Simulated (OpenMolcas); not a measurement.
**C2H4F2 (1,1-difluoroethane) at M06-HF/def2-TZVPPD (RICD fitting)**

Aim: the energy change on altering one bond length of C2H4F2 (1,1-difluoroethane) at M06-HF/def2-TZVPPD (RICD fitting), from 2 runs. 

The calculation is run with OpenMolcas 26.06.

**The experiment to reproduce.**

NIST CCCBDB quotes, for the gas: dipole moment 2.27 D.

The results are compared with them further down.

**1. The structure to begin with**

C2H4F2 has 8 atoms, charge 0, and is taken as a singlet. SMILES: `CC(F)F`. The coordinates come from a PBE0-D4/def2-TZVP relaxation.

Bond lengths: C1–C2 1.497 Å, C2–F3 1.361 Å, C2–F4 1.361 Å, C1–H5 1.091 Å, C1–H6 1.091 Å, C1–H7 1.090 Å, C2–H8 1.095 Å. Some angles: C1–C2–F3 110.3°, C1–C2–F4 110.3°, F3–C2–F4 107.0°, C1–C2–H8 114.0°, F3–C2–H8 107.5°, F4–C2–H8 107.5°, C2–C1–H5 109.4°, C2–C1–H6 109.9°, C2–C1–H7 109.9°, H5–C1–H6 109.3°.

**2. Energy and forces at M06-HF/def2-TZVPPD (RICD fitting)**

Input file struct.xyz:

```xyz
8

C      0.003300     0.777600     0.023300
C     -0.052000    -0.718200    -0.008200
F      0.925500    -1.243400     0.779100
F      0.168200    -1.172100    -1.271900
H      0.981400     1.111900    -0.325400
H     -0.157200     1.132800     1.041800
H     -0.771000     1.190600    -0.624000
H     -1.006100    -1.136400     0.329500
```

Input file job.inp:

```
* C2H4F2 Kohn-Sham DFT
>>> EXPORT MOLCAS_PRINT=2

&GATEWAY
  BASLIB=$CurrDir
  COORD=struct.xyz
  BASIS=def2-TZVPPD
  GROUP=NoSym
  RICD

&SEWARD

&SCF
  KSDFT=M06HF
  PRORBITALS=0

&ALASKA
```

The basis set def2-TZVPPD is read from a file made from the Basis Set Exchange's data (not shown).

The run is started by

```
$ export MOLCAS_MEM=1860
$ pymolcas job.inp > job.log
```

What it wrote, shortened:

```text
--- Start Module: gateway ---
[...]
--- Stop Module: gateway /rc=_RC_ALL_IS_WELL_ ---
[...]
      Basis functions          222
[...]
--- Start Module: scf ---
[...]
       Convergence after  11 Iterations
[...]
::    Total KS-DFT energy                            -278.3569558253
[...]
      Total spin, S                                     0.0000000000
[...]
      Total electronic charge=   34.000000
      Total            charge=   -0.000000
[...]
      Dipole Moment (debye):
      Origin of the operator (angstrom)=    0.2913   -0.6491   -0.1326
                   X= -1.6231E+00               Y=  1.7962E+00               Z=  6.6220E-01           Total=  2.5098E+00
      Quadrupole Moment (debye*angstrom):
[...]
--- Stop Module: scf /rc=_RC_ALL_IS_WELL_ ---
[...]
--- Start Module: alaska ---
[...]
 *              Molecular gradients               *
 **************************************************
  Irreducible representation: a
 ------------------------------------------------------------------------------------------
                              X                       Y                       Z
 ------------------------------------------------------------------------------------------
  C1               -1.25647988310584E-03   -9.62590628014404E-03    6.71453953771106E-05
  C2                1.26037997824926E-02    3.75960877909431E-03   -4.46195773267655E-03
  F3               -3.59020378206676E-03    1.33567156689196E-03   -2.00422784586607E-03
  F4               -1.39784035445092E-03    1.11947203888629E-03    3.88367724843697E-03
  H5                3.53658457966866E-04    1.80679584007648E-03   -5.58360395167545E-05
  H6               -1.59714902028818E-04    1.76492712241627E-03    2.28188927309692E-04
  H7               -2.00250142235348E-04    1.75613079501824E-03    6.64199558282341E-05
  H8               -6.35296917681671E-03   -1.91669986222968E-03    2.27659009111525E-03
[...]
--- Stop Module: alaska /rc=_RC_ALL_IS_WELL_ ---
[...]
```

It took 56 s on 1 thread of Intel Xeon Platinum 8488C (Sapphire Rapids), shared host; peak memory 0.9 GiB.

**3. The distorted shape at the same level**

Input file struct.xyz:

```xyz
8

C     -0.485470     1.040211    -0.370366
C     -0.540770    -0.455589    -0.401866
F      0.925500    -1.243400     0.779100
F     -0.320570    -0.909489    -1.665566
H      0.492630     1.374511    -0.719066
H     -0.645970     1.395411     0.648134
H     -1.259770     1.453211    -1.017666
H     -1.494870    -0.873789    -0.064166
```

Input file job.input:

```
* C2H4F2 Kohn-Sham DFT
&GATEWAY
BasLib
$CurrDir
Coord
struct.xyz
Basis
def2-TZVPPD
Group
NoSym
RICD
&SEWARD
&SCF
KSDFT
M06HF
PrOrbitals
0
&ALASKA
```

The basis set def2-TZVPPD is read from a file made from the Basis Set Exchange's data (not shown).

The run is started by

```
$ export MOLCAS_MEM=1860
$ pymolcas job.input > job.log
```

What it wrote, shortened:

```text
--- Start Module: gateway ---
[...]
--- Stop Module: gateway /rc=_RC_ALL_IS_WELL_ ---
[...]
      Basis functions          222
[...]
--- Start Module: scf ---
[...]
       Convergence after  14 Iterations
[...]
::    Total KS-DFT energy                            -278.2394526744
[...]
      Total spin, S                                     0.0000000000
[...]
      Total electronic charge=   34.000000
      Total            charge=   -0.000000
[...]
      Dipole Moment (debye):
      Origin of the operator (angstrom)=   -0.0568   -0.4621   -0.4130
                   X= -3.9318E+00               Y=  3.4629E+00               Z= -1.4952E+00           Total=  5.4485E+00
      Quadrupole Moment (debye*angstrom):
[...]
--- Stop Module: scf /rc=_RC_ALL_IS_WELL_ ---
[...]
--- Start Module: alaska ---
[...]
 *              Molecular gradients               *
 **************************************************
  Irreducible representation: a
 ------------------------------------------------------------------------------------------
                              X                       Y                       Z
 ------------------------------------------------------------------------------------------
  C1               -2.72827703601899E-02   -5.13586455893389E-04   -1.89602431460186E-02
  C2               -2.09391907424505E-02    2.04409183958916E-02    1.06739479107869E-02
  F3                7.59419860011743E-02   -4.18499573457662E-02    6.00552136707702E-02
  F4               -8.66735858680038E-03   -2.65263136724680E-03   -4.12402403367373E-02
  H5                1.47186729208082E-03    6.92311390055211E-04   -6.77384945091397E-06
  H6               -5.49241226513120E-04    2.33679404059228E-03    8.42842695805146E-04
  H7                2.82496578101288E-03    8.34193187369414E-03    2.63333710546365E-03
  H8               -2.28002581582882E-02    1.32042194687733E-02   -1.39980840508316E-02
[...]
--- Stop Module: alaska /rc=_RC_ALL_IS_WELL_ ---
[...]
```

Run time: 63 s. Hardware: 1 thread of Intel Xeon Platinum 8488C (Sapphire Rapids), shared host; peak memory 0.9 GiB.

**4. Outcome**

Level: M06-HF/def2-TZVPPD (RICD fitting).

```
                                                         quantity          value
                                        first shape: total energy  -278.35696 Eh
                                       first shape: dipole moment         2.51 D
                                         first shape: HOMO energy      -14.03 eV
                                         first shape: LUMO energy        0.44 eV
                                       first shape: HOMO–LUMO gap       14.46 eV
                            first shape: largest force on an atom     0.714 eV/Å
                                    distorted shape: total energy  -278.23945 Eh
                                   distorted shape: dipole moment         5.45 D
                                     distorted shape: HOMO energy      -13.96 eV
                                     distorted shape: LUMO energy       -0.39 eV
                                   distorted shape: HOMO–LUMO gap       13.57 eV
                        distorted shape: largest force on an atom     5.424 eV/Å
energy change with the C2–F3 bond stretched from 1.361 to 2.041 Å       3.197 eV
```

**Reading.** With the C2–F3 bond stretched from 1.361 to 2.041 Å the energy rises by 3.20 eV (309 kJ/mol). The first shape isn't relaxed at this level, so the change isn't measured from a minimum. The largest force (first shape) is 0.71 eV/Å: the shape isn't a stationary point for this species at this level. Experiment gives 2.27 D for the dipole moment (NIST CCCBDB), so the computed value is 0.24 D (11 %) too high.
